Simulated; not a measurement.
## Property card for HfMo2

HfMo2:
```yaml
crystal:
  lattice:
    - [0.00000, 3.77431, 3.77431]
    - [3.77431, 0.00000, 3.77431]
    - [3.77431, 3.77431, 0.00000]
  atoms:
    - { symbol: Mo, position: [0.12500, 0.12500, 0.12500] }
    - { symbol: Mo, position: [0.62500, 0.12500, 0.12500] }
    - { symbol: Mo, position: [0.12500, 0.12500, 0.62500] }
    - { symbol: Mo, position: [0.12500, 0.62500, 0.12500] }
    - { symbol: Hf, position: [0.50000, 0.50000, 0.50000] }
    - { symbol: Hf, position: [0.75000, 0.75000, 0.75000] }
```

Space group Fd-3m (No. 227), cubic Laves (MgCu2 type); conventional cell a = b = c = 7.5486 Å, α = β = γ = 90.00°.

Method: plane-wave PAW r²SCAN. The cell and atoms are relaxed at this level. Other levels are named where they apply.

**Cell and energy**

```
Property                                                       Value
-----------------------------------------------------  -------------
Volume per atom                                             17.92 Å³
Density                                                  11.44 g/cm³
Formation energy from the elements (no fitted shifts)  -0.17 eV/atom
```

**Electronic structure**

```
Quantity                                                                     Value
------------------------------------  --------------------------------------------
Electronic character                                             metallic (no gap)
Density of states at the Fermi level  0.47 states/eV per atom (mean over ±0.08 eV)
Gap with spin–orbit coupling                                       none (metallic)
```

**Mechanics**

```
Item                                 Result
----------------------------------  -------
Bulk modulus (Birch–Murnaghan fit)  206 GPa
Pressure derivative B′                  3.8
```

**Charges**

```
Property                     Result
-------------  --------------------
Bader charges  Mo -0.70, Hf +1.41 e
```

Measured values beside these (the calculation is for a static lattice, so differences also hold thermal and zero-point effects unless the basis says static lattice):

| quantity | measured | r²SCAN | basis and source |
|---|---|---|---|
| ΔH_f (eV/atom) | -0.07 | -0.17 | room temperature; 298 K; as given in Amanda Wang, Ryan Kingsbury, Matthew McDermott et al., Scientific Reports (2021), doi:10.1038/s41598-021-94550-5 |

The workflow started from an entry of the Crystallography Open Database (COD). Its standing as an ambient phase is unchecked. The r²SCAN relaxation kept the symmetry of its start; whether a distortion lowers the energy is not shown. No spin polarisation was allowed. The references are the lowest solids computed at this level, not always the standard phases. Scalar-relativistic: spin–orbit coupling is off unless named, which matters more the heavier the elements.

Potentials: the later of the program's two PAW sets.
